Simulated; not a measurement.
**BNH (sextet): trial inputs and their diagnosis**

2 inputs are run for BNH (sextet) as typed; the log has to tell whether the result can be used and what must change.

Method: the settings change from run to run; program: unnamed code, Gaussian basis.

22 further runs of the same task are left out: 9 that didn't finish, 13 set aside as unsound or not needed.

## (1) The system

The geometry is a PBE0/def2-TZVP stationary point (not a proven minimum) of the parent state, kept for this charge and spin.

3 atoms, charge 0, spin multiplicity 6.

Atoms are counted from 1 here; the program's logs count them from 0.

Bond lengths: B1–N2 1.465 Å, N2–H3 1.030 Å. Angles: B1–N2–H3 111.7°.

## (2) Try 1

in.yaml

```yaml
crystal:
  periodic: [false, false, false]
  atoms:
    - {symbol: B, position_ang: [0.000000, 0.079752, 0.863775]}
    - {symbol: N, position_ang: [0.000000, -0.117617, -0.587927]}
    - {symbol: H, position_ang: [0.000000, 0.779045, -1.094669]}
basis:
  gaussian: {orbitals: "6-31++G**"}
correlation: {method: fic_mrcisd_q, electrons: outside_noble_gas, active_space: {window: {electrons: 7, orbitals: 7}}}
magnetization: {spin_polarized: true, initial_magnetization: 5}
```

On the command line:

```sh
> dft run in.yaml --threads 1 --pin off --events-out ev --progress --plain --max-ram 2393MiB
```

The log of the run:

```text
Error: invalid value for `correlation.active_space`: it starts from restricted Hartree–Fock orbitals; set hamiltonian.xc: hf without magnetization.spin_polarized
```

Run time: 0.03 s. Hardware: 1 thread of Intel Xeon 6975P-C, shared host.

Diagnosis: The run was refused. An active space is asked on unrestricted orbitals. Cure: drop spin_polarized: true.

## (3) Try 2

in.yaml

```yaml
crystal:
  periodic: [false, false, false]
  atoms:
    - {symbol: B, position_ang: [0.000000, 0.079752, 0.863775]}
    - {symbol: N, position_ang: [0.000000, -0.117617, -0.587927]}
    - {symbol: H, position_ang: [0.000000, 0.779045, -1.094669]}
basis:
  gaussian: {orbitals: aug-cc-pVTZ}
magnetization: {spin_polarized: false, initial_magnetization: 5}
correlation: {method: ccsdtq, electrons: all}
scf: {lower_state_search: off}
output: {forces: true}
```

Same command.

The log of the run:

```text
Functional definition: HF
  name "HF"
  cite "Fock, Z. Phys. 61, 126 (1930) doi:10.1007/BF01340294"
  parent pbe
  exchange = exact_x
  correlation = 0
these checks for a lower state are left out or cut short: starts, cluster_reference, orbital_swaps, neighbouring_geometries, increment
1363 factors; integrals over basis functions are off by at most 2.3e-7 eV
mean field evaluation 1: about -2156.4037 eV, gradient 1.9e1 eV
mean field evaluation 2: about -2156.4062 eV, gradient 1.9e1 eV
mean field evaluation 4: about -2160.5142 eV, gradient 2.7e0 eV
mean field evaluation 8: about -2160.5143 eV, gradient 2.7e0 eV
mean field evaluation 16: about -2160.6308 eV, gradient 2.4e-6 eV
mean field -2160.63076592 eV, -79.4017161194 hartree, gradient 2.4e-6 eV, S^2 8.750000; 0 other end points of the search recorded, 0 dependent functions left out
reference -2160.63076592 eV, -79.4017161194 hartree; 9, 4 occupied and 106, 111 virtual orbitals, 1363 factors
Error: the run needs more than the 2.33 GiB of memory given, because the steps of its equations don't fit beside its arrays
refused for memory
```

Run time: 68 s. Hardware: 1 thread of Intel Xeon 6975P-C, shared host; peak memory 0.69 GiB.

**Diagnosis.** The run was refused for memory. The method is too large for the memory allowed. Fix: freeze cores, shrink the basis or take a lower level.

## (4) Summary

```
try                       level          ended                                              cause    time
  1     MRCISD+Q(7,7)/6-31++G**        refused  an active space is asked on unrestricted orbitals  0.03 s
  2  CCSDTQ on ROHF/aug-cc-pVTZ  out of memory     the method is too large for the memory allowed    68 s
```

1 refused, 1 out of memory.
